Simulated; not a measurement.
# C4H6F2: single points with varied inputs

How do the results and run time of C4H6F2 respond when the settings are drawn wide?

Method: the settings change from run to run; program: unnamed code, Gaussian basis.

### 1 The molecule

The structure was relaxed beforehand with PBE0-D4 in a triple-zeta def2 set.

SMILES `C/C(F)=C/CF`, 12 atoms, charge 0, spin multiplicity 1.

Atoms are counted from 1 here; the program's logs count them from 0.

Bond lengths: C1–C2 1.479 Å, C1–H7 1.089 Å, C1–H8 1.093 Å, C1–H9 1.093 Å, C2–F3 1.346 Å, C2–C4 1.325 Å, C4–C5 1.483 Å, C4–H10 1.084 Å, C5–F6 1.391 Å, C5–H11 1.091 Å, C5–H12 1.095 Å. Angles: C2–C1–H7 110.7°, C2–C1–H8 110.1°, C2–C1–H9 110.4°, H7–C1–H8 109.0°, H7–C1–H9 109.1°, H8–C1–H9 107.5°, C1–C2–F3 111.9°, C1–C2–C4 128.2°, F3–C2–C4 119.9°, C2–C4–C5 124.7°, C2–C4–H10 117.5°, C5–C4–H10 117.8°, C4–C5–F6 110.1°, C4–C5–H11 111.5°, C4–C5–H12 111.2°, F6–C5–H11 108.0°, F6–C5–H12 106.7°, H11–C5–H12 109.2°.

As a file:

| atom | x (Å) | y (Å) | z (Å) |
| --- | --- | --- | --- |
| C1 | -0.7256 | -1.0393 | 1.5025 |
| C2 | -0.4839 | -0.3545 | 0.2141 |
| F3 | -1.5292 | -0.4795 | -0.6253 |
| C4 | 0.5934 | 0.3171 | -0.1670 |
| C5 | 0.7525 | 0.9780 | -1.4845 |
| F6 | 0.9465 | 2.3446 | -1.3130 |
| H7 | 0.1280 | -0.9195 | 2.1677 |
| H8 | -1.6153 | -0.6269 | 1.9862 |
| H9 | -0.9047 | -2.1055 | 1.3395 |
| H10 | 1.4122 | 0.3924 | 0.5387 |
| H11 | -0.1298 | 0.8385 | -2.1110 |
| H12 | 1.6328 | 0.5994 | -2.0139 |

### 2 PBE0-DH/STO-3G

Contents of in.yaml:

```yaml
crystal:
  periodic: [false, false, false]
  atoms:
    - {symbol: C, position_ang: [-0.725638, -1.039341, 1.502538]}
    - {symbol: C, position_ang: [-0.483909, -0.354534, 0.214129]}
    - {symbol: F, position_ang: [-1.529194, -0.479470, -0.625313]}
    - {symbol: C, position_ang: [0.593387, 0.317138, -0.166962]}
    - {symbol: C, position_ang: [0.752531, 0.977959, -1.484524]}
    - {symbol: F, position_ang: [0.946465, 2.344625, -1.313046]}
    - {symbol: H, position_ang: [0.128038, -0.919503, 2.167716]}
    - {symbol: H, position_ang: [-1.615281, -0.626862, 1.986166]}
    - {symbol: H, position_ang: [-0.904733, -2.105531, 1.339492]}
    - {symbol: H, position_ang: [1.412165, 0.392440, 0.538691]}
    - {symbol: H, position_ang: [-0.129773, 0.838509, -2.111023]}
    - {symbol: H, position_ang: [1.632843, 0.599372, -2.013865]}
basis:
  gaussian: {orbitals: STO-3G}
hamiltonian: {xc: {name: PBE0-DH}}
output: {forces: true}
```

Command:

```console
> dft run in.yaml --threads 4 --pin off --events-out ev --progress --plain --max-ram 10444MiB
```

What it wrote, cut to the lines that bear on the results:

```text
Functional definition: PBE0-DH
  name "PBE0-DH"
  cite "Brémond & Adamo, J. Chem. Phys. 135, 024106 (2011) doi:10.1063/1.3604569"
  cite "Perdew, Burke & Ernzerhof, Phys. Rev. Lett. 77, 3865 (1996) doi:10.1103/PhysRevLett.77.3865"
[...]
517 factors; integrals over basis functions are off by at most 3.9e-5 eV
[...]
mean field -9535.92403040 eV, -350.4387444357 hartree, gradient 1.7e-6 eV, S^2 0.000000; 0 other end points of the search recorded, 0 dependent functions left out
6 core orbitals not correlated: weight in the atoms' cores, before any rotation towards them, 1.000 or more for the frozen orbitals, at most 0.000 for the correlated occupied ones
reference -9535.92404171 eV, -350.4387448515 hartree; 18, 18 occupied and 12, 12 virtual orbitals, 517 factors
second order -8.83857569 eV of doubles, -0.00000000 eV of singles
[...]
Total energy: -9537.02886367 eV, -350.4793463097 hartree
Atom 0 at    -0.725638    -1.039341     1.502538 Å, force    -0.023202    -0.637870     1.503159 eV/Å
Atom 1 at    -0.483909    -0.354534     0.214129 Å, force    -0.361758     0.337681    -1.071008 eV/Å
Atom 2 at    -1.529194    -0.479470    -0.625313 Å, force    -0.891096    -0.084291    -0.800784 eV/Å
Atom 3 at     0.593387     0.317138    -0.166962 Å, force     0.754705    -0.539545     1.245968 eV/Å
Atom 4 at     0.752531     0.977959    -1.484524 Å, force     0.308526     0.995915    -0.551442 eV/Å
Atom 5 at     0.946465     2.344625    -1.313046 Å, force     0.102221     1.061571     0.121238 eV/Å
Atom 6 at     0.128038    -0.919503     2.167716 Å, force     0.097439    -0.024103     0.156202 eV/Å
Atom 7 at    -1.615281    -0.626862     1.986166 Å, force    -0.079064     0.036242     0.120610 eV/Å
Atom 8 at    -0.904733    -2.105531     1.339492 Å, force     0.012115    -0.140409     0.025119 eV/Å
Atom 9 at     1.412165     0.392440     0.538691 Å, force     0.266496     0.085892     0.071843 eV/Å
Atom 10 at    -0.129773     0.838509    -2.111023 Å, force    -0.605650    -0.496604    -0.408568 eV/Å
Atom 11 at     1.632843     0.599372    -2.013865 Å, force     0.419268    -0.594479    -0.412337 eV/Å
Dipole moment:    -0.001887    -0.278107     0.162026 e Å
```

Run time: 1.2 s. Hardware: 4 threads of Arm Neoverse V2, shared host.

Largest force 1.633 eV/Å, dipole 1.55 D.

### 3 PBE-QIDH/def2-SVPD

Set apart from the defaults: the search for lower states set to light.

in.yaml, as its differences from that of step 2:

```diff
@@ -16,4 +16,5 @@
 basis:
-  gaussian: {orbitals: STO-3G}
-hamiltonian: {xc: {name: PBE0-DH}}
+  gaussian: {orbitals: def2-SVPD}
+hamiltonian: {xc: {name: PBE-QIDH}}
+scf: {lower_state_search: light}
 output: {forces: true}
```

Launched as before.

What it wrote, cut to the lines that bear on the results:

```text
Functional definition: PBE-QIDH
  name "PBE-QIDH"
  cite "Brémond, Sancho-García, Pérez-Jiménez & Adamo, J. Chem. Phys. 141, 031101 (2014) doi:10.1063/1.4890314"
  cite "Perdew, Burke & Ernzerhof, Phys. Rev. Lett. 77, 3865 (1996) doi:10.1103/PhysRevLett.77.3865"
[...]
1724 factors; integrals over basis functions are off by at most 1.1e-3 eV
[...]
mean field -9648.85986227 eV, -354.5890597064 hartree, gradient 4.4e-6 eV, S^2 0.000000; 0 other end points of the search recorded, 0 dependent functions left out
6 core orbitals not correlated: weight in the atoms' cores, before any rotation towards them, 1.000 or more for the frozen orbitals, at most 0.000 for the correlated occupied ones
reference -9648.85987697 eV, -354.5890602463 hartree; 18, 18 occupied and 150, 150 virtual orbitals, 1724 factors
second order -29.19002849 eV of doubles, -0.00000000 eV of singles
[...]
Atom 2 at    -1.529194    -0.479470    -0.625313 Å, force     0.096096     0.031456     0.038510 eV/Å
Atom 3 at     0.593387     0.317138    -0.166962 Å, force     0.228959     0.211326    -0.166349 eV/Å
Atom 4 at     0.752531     0.977959    -1.484524 Å, force     0.028972     0.146436    -0.014714 eV/Å
Atom 5 at     0.946465     2.344625    -1.313046 Å, force    -0.030449    -0.162830    -0.004254 eV/Å
Atom 6 at     0.128038    -0.919503     2.167716 Å, force     0.078620     0.013014     0.056638 eV/Å
Atom 7 at    -1.615281    -0.626862     1.986166 Å, force    -0.055161     0.043483     0.022548 eV/Å
Atom 8 at    -0.904733    -2.105531     1.339492 Å, force    -0.001807    -0.073750    -0.024575 eV/Å
Atom 9 at     1.412165     0.392440     0.538691 Å, force     0.079374    -0.002103     0.097167 eV/Å
Atom 10 at    -0.129773     0.838509    -2.111023 Å, force    -0.051252     0.010307    -0.029142 eV/Å
Atom 11 at     1.632843     0.599372    -2.013865 Å, force     0.035157    -0.003665    -0.022310 eV/Å
Dipole moment:     0.093587    -0.459938     0.278681 e Å
```

Run time: 8.5 s. Hardware: 4 threads of Arm Neoverse V2, shared host; peak memory 0.65 GiB.

Largest force 0.429 eV/Å, dipole 2.62 D.

### 4 r2SCANh/def2-TZVPP

Options: coordinates scaled by 1.05, high accuracy.

Contents of in.yaml:

```yaml
crystal:
  periodic: [false, false, false]
  atoms:
    - {symbol: C, position_ang: [-0.761920, -1.091308, 1.577665]}
    - {symbol: C, position_ang: [-0.508105, -0.372261, 0.224836]}
    - {symbol: F, position_ang: [-1.605654, -0.503444, -0.656579]}
    - {symbol: C, position_ang: [0.623057, 0.332995, -0.175311]}
    - {symbol: C, position_ang: [0.790157, 1.026857, -1.558750]}
    - {symbol: F, position_ang: [0.993788, 2.461856, -1.378698]}
    - {symbol: H, position_ang: [0.134440, -0.965478, 2.276102]}
    - {symbol: H, position_ang: [-1.696045, -0.658205, 2.085474]}
    - {symbol: H, position_ang: [-0.949970, -2.210808, 1.406466]}
    - {symbol: H, position_ang: [1.482773, 0.412062, 0.565626]}
    - {symbol: H, position_ang: [-0.136261, 0.880434, -2.216574]}
    - {symbol: H, position_ang: [1.714485, 0.629340, -2.114558]}
basis:
  gaussian: {orbitals: def2-TZVPP}
hamiltonian: {xc: {name: r2SCANh}}
accuracy: high
```

Same command.

What it wrote, cut to the lines that bear on the results:

```text
Functional definition: r2SCANh
  name "r2SCANh"
  cite "Bursch, Neugebauer, Ehlert & Grimme, J. Chem. Phys. 156, 134105 (2022) doi:10.1063/5.0086040"
  cite "Furness, Kaplan, Ning, Perdew & Sun, J. Phys. Chem. Lett. 11, 8208 (2020) doi:10.1021/acs.jpclett.0c02405"
  cite "Furness, Kaplan, Ning, Perdew & Sun, J. Phys. Chem. Lett. 11, 9248 (2020) doi:10.1021/acs.jpclett.0c03077"
  parent r2scan
[...]
4846 factors; integrals over basis functions are off by at most 4.5e-8 eV
[...]
mean field -9676.96828500 eV, -355.6220251892 hartree, gradient 6.0e-8 eV, S^2 0.000000; 0 other end points of the search recorded, 0 dependent functions left out
reference -9676.96828584 eV, -355.6220252199 hartree; 24, 24 occupied and 246, 246 virtual orbitals, 4846 factors
Total energy: -9676.96828584 eV, -355.6220252199 hartree
```

Wall time 18 s (4 threads of Arm Neoverse V2, shared host); peak memory 2.2 GiB.

### 5 PBE-QIDH/aug-cc-pVTZ

This run has charge +1, multiplicity 2, a grid of angular degree 47, a point charge of 2.00 e beside it, the search for lower states set to full.

Contents of in.yaml:

```yaml
crystal:
  periodic: [false, false, false]
  atoms:
    - {symbol: C, position_ang: [-0.725638, -1.039341, 1.502538]}
    - {symbol: C, position_ang: [-0.483909, -0.354534, 0.214129]}
    - {symbol: F, position_ang: [-1.529194, -0.479470, -0.625313]}
    - {symbol: C, position_ang: [0.593387, 0.317138, -0.166962]}
    - {symbol: C, position_ang: [0.752531, 0.977959, -1.484524]}
    - {symbol: F, position_ang: [0.946465, 2.344625, -1.313046]}
    - {symbol: H, position_ang: [0.128038, -0.919503, 2.167716]}
    - {symbol: H, position_ang: [-1.615281, -0.626862, 1.986166]}
    - {symbol: H, position_ang: [-0.904733, -2.105531, 1.339492]}
    - {symbol: H, position_ang: [1.412165, 0.392440, 0.538691]}
    - {symbol: H, position_ang: [-0.129773, 0.838509, -2.111023]}
    - {symbol: H, position_ang: [1.632843, 0.599372, -2.013865]}
basis:
  gaussian: {orbitals: aug-cc-pVTZ, final_grid: {core_spheres: 20, valence_spheres: 16, degree: 47}, point_charges: [{charge: 2.00, position_ang: [5.168, -0.715, 0.600]}]}
total_charge: 1
magnetization: {spin_polarized: true, initial_magnetization: 1}
hamiltonian: {xc: {name: PBE-QIDH}}
scf: {lower_state_search: full}
output: {forces: true}
```

The command is unchanged.

What it wrote, cut to the lines that bear on the results:

```text
Functional definition: PBE-QIDH
  name "PBE-QIDH"
  cite "Brémond, Sancho-García, Pérez-Jiménez & Adamo, J. Chem. Phys. 141, 031101 (2014) doi:10.1063/1.4890314"
  cite "Perdew, Burke & Ernzerhof, Phys. Rev. Lett. 77, 3865 (1996) doi:10.1103/PhysRevLett.77.3865"
[...]
2409 factors; integrals over basis functions are off by at most 1.1e-3 eV
[...]
mean field -9644.45519352 eV, -354.4271911153 hartree, gradient 5.8e-6 eV, S^2 0.755491; 3 other end points of the search recorded, 0 dependent functions left out
6 core orbitals not correlated: weight in the atoms' cores, before any rotation towards them, 1.000 or more for the frozen orbitals, at most 0.000 for the correlated occupied ones
reference -9644.45520977 eV, -354.4271917125 hartree; 18, 17 occupied and 390, 391 virtual orbitals, 2409 factors
second order -34.62454215 eV of doubles, -0.00000000 eV of singles
[...]
Atom 2 at    -1.529194    -0.479470    -0.625313 Å, force     2.946879     0.703254     1.616135 eV/Å
Atom 3 at     0.593387     0.317138    -0.166962 Å, force     3.520139     2.553234    -1.736914 eV/Å
Atom 4 at     0.752531     0.977959    -1.484524 Å, force    -0.371882     1.445913    -0.757322 eV/Å
Atom 5 at     0.946465     2.344625    -1.313046 Å, force     0.029835    -1.401334     0.387195 eV/Å
Atom 6 at     0.128038    -0.919503     2.167716 Å, force    -0.170477     0.017051    -0.021694 eV/Å
Atom 7 at    -1.615281    -0.626862     1.986166 Å, force    -0.186997    -0.005526    -0.136624 eV/Å
Atom 8 at    -0.904733    -2.105531     1.339492 Å, force    -0.240788     0.005583    -0.170976 eV/Å
Atom 9 at     1.412165     0.392440     0.538691 Å, force    -0.366075     0.163379     0.150552 eV/Å
Atom 10 at    -0.129773     0.838509    -2.111023 Å, force     0.167885    -0.006393     0.033252 eV/Å
Atom 11 at     1.632843     0.599372    -2.013865 Å, force    -0.138411    -0.225168     0.035530 eV/Å
Dipole moment:    -0.281869    -0.751576     0.544504 e Å
```

It took 2.4 min on 4 threads of Arm Neoverse V2, shared host; peak memory 2.9 GiB.

Largest force 8.056 eV/Å, ⟨S²⟩ 0.755.

[end of part 1 of 2]
